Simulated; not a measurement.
Task: Cr (bcc (W type), space group No. 229) is relaxed with plane-wave PAW r²SCAN. What lattice parameters of the conventional cell result?

Result: a = 2.962 Å.

These are the values of the symmetrised cell.

Measured, for comparison: a (Å) 2.877 [static lattice; 0 K; as given in H. Levämäki, M. P. J. Punkkinen, K. Kokko et al., Physical Review B (2014), arXiv:1402.3671] against 2.962. The calculation is for a static lattice.

Space group Im-3m (bcc (W type)). The cell was relaxed with r²SCAN under the symmetry of its start, as lowered by the spin order. Magnetic state: antiferromagnetic, chosen from 4 collinear starts compared on coarse meshes (ties went to the first, and starts can fall back to one state), not a proven ground state. Textbook magnetic order: a spin-density-wave antiferromagnet. Other orbital occupations within this spin state were not tried.

Potentials: the earlier of the program's two PAW sets. The files were generated under PBE; for other functionals the program regenerates the frozen cores, and for LDA and PBEsol the local potential too.
